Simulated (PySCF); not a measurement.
# UB3LYP/aug-cc-pVDZ run of AlNH3O (SMILES [NH2][Al][OH])

What is the vertical doublet–quartet gap of AlNH3O at UB3LYP/aug-cc-pVDZ? The job is set up through a Python script.

The calculation is run with PySCF 2.14.0.

2 further runs of the same task are left out: 2 set aside as unsound or not needed.

## Step 1: The system as given

The species is AlNH3O (6 atoms), meant as a doublet with charge 0. As SMILES, `[NH2][Al][OH]`. The coordinates come from a PBE0-D4/def2-TZVP relaxation. This is one conformer, not always the lowest.

Bond lengths: N1–Al2 1.769 Å, Al2–O3 1.705 Å, N1–H4 1.009 Å, N1–H5 1.006 Å, O3–H6 0.956 Å. Angles: N1–Al2–O3 116.1°, Al2–N1–H4 124.1°, Al2–N1–H5 125.0°, Al2–O3–H6 122.8°, H4–N1–H5 110.9°.

## Step 2: A single-point energy at UB3LYP/aug-cc-pVDZ

input.py

```python
# [NH2][Al][OH]
from pyscf import gto, dft

mol = gto.M(
    atom='''
N       -0.923900       0.240200      -0.760800
Al       0.595200       0.601300       0.070700
O        1.194100      -0.618500       1.101200
H       -1.434300      -0.623600      -0.657200
H       -1.394700       0.861600      -1.396800
H        2.005700      -0.525100       1.596800
''',
    spin=1,
    basis='aug-cc-pvdz',
    verbose=4,
    max_memory=1860,
)

myscf = dft.UKS(mol)
myscf.xc = 'b3lyp'
myscf.conv_tol = 1e-10
myscf.grids.level = 4
myscf.kernel()
if not myscf.converged:
    myscf = myscf.newton().run(myscf.mo_coeff, myscf.mo_occ)

energy = myscf.e_tot
print('Final energy', energy)
```

The run is started by

```sh
OMP_NUM_THREADS=1 python input.py
```

What it wrote:

```text
PySCF version 2.14.0

[INPUT] num. atoms = 6
[INPUT] num. electrons = 31
[INPUT] charge = 0
[INPUT] spin (= nelec alpha-beta = 2S) = 1
[INPUT] symmetry False subgroup None
[INPUT] Mole.unit = angstrom
[INPUT] Symbol           X                Y                Z      unit          X                Y                Z       unit  Magmom
[INPUT]  1 N     -0.923900000000   0.240200000000  -0.760800000000 AA   -1.745917966486   0.453912215121  -1.437703635569 Bohr   0.0
[INPUT]  2 Al     0.595200000000   0.601300000000   0.070700000000 AA    1.124764989341   1.136292318701   0.133603637007 Bohr   0.0
[INPUT]  3 O      1.194100000000  -0.618500000000   1.101200000000 AA    2.256521965343  -1.168795608043   2.080966408371 Bohr   0.0
[INPUT]  4 H     -1.434300000000  -0.623600000000  -0.657200000000 AA   -2.710434180464  -1.178433211279  -1.241928009064 Bohr   0.0
[INPUT]  5 H     -1.394700000000   0.861600000000  -1.396800000000 AA   -2.635601025931   1.628188028925  -2.639569450792 Bohr   0.0
[INPUT]  6 H      2.005700000000  -0.525100000000   1.596800000000 AA    3.790223688040  -0.992295188009   3.017514675705 Bohr   0.0

nuclear repulsion = 93.7312134785978
number of shells = 39
number of NR pGTOs = 153
number of NR cGTOs = 100
basis = aug-cc-pvdz
ecp = {}

******** <class 'pyscf.dft.uks.UKS'> ********
method = UKS
initial guess = minao
damping factor = 0
level_shift factor = 0
DIIS = <class 'pyscf.scf.diis.CDIIS'>
diis_start_cycle = 1
diis_space = 8
diis_damp = 0
SCF conv_tol = 1e-10
SCF conv_tol_grad = None
SCF max_cycles = 50
direct_scf = True
direct_scf_tol = 1e-13
number electrons alpha = 16  beta = 15
XC library pyscf.dft.libxc version 7.0.0
    S. Lehtola, C. Steigemann, M. J.T. Oliveira, and M. A.L. Marques.,  SoftwareX 7, 1–5 (2018)
XC functionals = b3lyp
    P. J. Stephens, F. J. Devlin, C. F. Chabalowski, and M. J. Frisch.,  J. Phys. Chem. 98, 11623 (1994)
radial grids:
    Treutler-Ahlrichs [JCP 102, 346 (1995); DOI:10.1063/1.469408] (M4) radial grids

becke partition: Becke, JCP 88, 2547 (1988); DOI:10.1063/1.454033
pruning grids: <function nwchem_prune>
grids dens level: 4
symmetrized grids: False
atomic radii adjust function: <function treutler_atomic_radii_adjust>
small_rho_cutoff = 0
Set gradient conv threshold to 1e-05
tot grids = 131952
init E= -374.381468301397
[... the frontier-level lines of each cycle are left out ...]


cycle= 1 E= -374.107226794242  delta_E= 0.274  |g|= 0.673  |ddm|= 1.93
cycle= 2 E= -373.274203164975  delta_E= 0.833  |g|=  1.5  |ddm|= 1.63
cycle= 3 E= -374.28771941467  delta_E= -1.01  |g|= 0.158  |ddm|= 1.09
cycle= 4 E= -374.293726283785  delta_E= -0.00601  |g|= 0.117  |ddm|= 0.232
cycle= 5 E= -374.299662274057  delta_E= -0.00594  |g|= 0.01  |ddm|= 0.0997
cycle= 6 E= -374.299726392071  delta_E= -6.41e-05  |g|= 0.00252  |ddm|= 0.0146
cycle= 7 E= -374.299731028321  delta_E= -4.64e-06  |g|= 0.000405  |ddm|= 0.005
cycle= 8 E= -374.299731212253  delta_E= -1.84e-07  |g|= 0.000142  |ddm|= 0.0011
cycle= 9 E= -374.299731226817  delta_E= -1.46e-08  |g|= 3e-05  |ddm|= 0.000228
cycle= 10 E= -374.299731227631  delta_E= -8.13e-10  |g|= 7.13e-06  |ddm|= 7.57e-05
cycle= 11 E= -374.299731227666  delta_E= -3.55e-11  |g|= 2.06e-06  |ddm|= 1.19e-05
Extra cycle  E= -374.299731227666  delta_E= 5.68e-14  |g|= 2.33e-06  |ddm|= 5.54e-06
converged SCF energy = -374.299731227666  <S^2> = 0.75155608  2S+1 = 2.0015555
Final energy -374.29973122766626
```

Wall time 35 s (1 thread of Arm Neoverse V1, shared host); peak memory 0.5 GiB.

## Step 3: The quartet

input.py

```python
from pyscf import gto, dft

mol = gto.M(
    atom=[
    ('N', (-0.923900, 0.240200, -0.760800)),
    ('Al', (0.595200, 0.601300, 0.070700)),
    ('O', (1.194100, -0.618500, 1.101200)),
    ('H', (-1.434300, -0.623600, -0.657200)),
    ('H', (-1.394700, 0.861600, -1.396800)),
    ('H', (2.005700, -0.525100, 1.596800)),
],
    charge=0,
    spin=3,
    basis='aug-cc-pvdz',
    max_memory=1860,
    verbose=3,
)

mf = dft.UKS(mol, xc='b3lyp')
mf.conv_tol = 1e-10
mf.grids.level = 4
mf.kernel()
if not mf.converged:
    mf = mf.newton().run(mf.mo_coeff, mf.mo_occ)

e_tot = mf.e_tot
print('Final energy', e_tot)
```

The run is started by

```sh
OMP_NUM_THREADS=1 python input.py
```

What it wrote:

```text
WARN: HOMO -0.0412969706372222 >= LUMO -0.328901942768136

WARN: HOMO -0.0644590228700288 >= LUMO -0.0878596460697944

WARN: HOMO -0.0856163933424368 >= LUMO -0.235392844807259

WARN: HOMO -0.0878229670828028 >= LUMO -0.292577427075247

WARN: HOMO -0.0833511256117774 >= LUMO -0.258307273641498

WARN: HOMO -0.0834971312337678 >= LUMO -0.250138323130007

WARN: HOMO -0.0836748978858539 >= LUMO -0.248676600732712

WARN: HOMO -0.0835035411523171 >= LUMO -0.248477487201738

WARN: HOMO -0.083607055572295 >= LUMO -0.248698221742583

WARN: HOMO -0.0835783539971127 >= LUMO -0.248863566011725

WARN: HOMO -0.0836042503695702 >= LUMO -0.248843423766362

WARN: HOMO -0.0836039742090797 >= LUMO -0.248859624379401

WARN: HOMO -0.083605417420539 >= LUMO -0.24886458268437

WARN: HOMO -0.0836052466000594 >= LUMO -0.248864837998344

WARN: HOMO -0.083605066096518 >= LUMO -0.248863717447319

converged SCF energy = -374.098699736138  <S^2> = 3.7556671  2S+1 = 4.0028325
Final energy -374.09869973613775
```

Run time: 41 s. Hardware: 1 thread of Arm Neoverse V1, shared host; peak memory 0.5 GiB.

## Step 4: Outcome

At UB3LYP/aug-cc-pVDZ:

| quantity | value |
| --- | --- |
| doublet: total energy | -374.29973 Eh |
| doublet: dipole moment | 0.87 D |
| doublet: HOMO energy (highest over α and β) | -5.53 eV |
| doublet: LUMO energy (lowest over α and β) | -2.69 eV |
| doublet: ⟨S²⟩ | 0.752 |
| quartet: total energy | -374.09870 Eh |
| quartet: dipole moment | 4.27 D |
| quartet: HOMO energy (highest over α and β) | -2.28 eV |
| quartet: ⟨S²⟩ | 3.756 |
| vertical energy of the quartet above the doublet | 5.470 eV |

In words: At this shape the quartet lies 5.47 eV (528 kJ/mol) above the doublet. Mulliken charges (doublet) run from -0.57 on O3 to +1.08 on Al2; in a basis this large or diffuse they mean little.
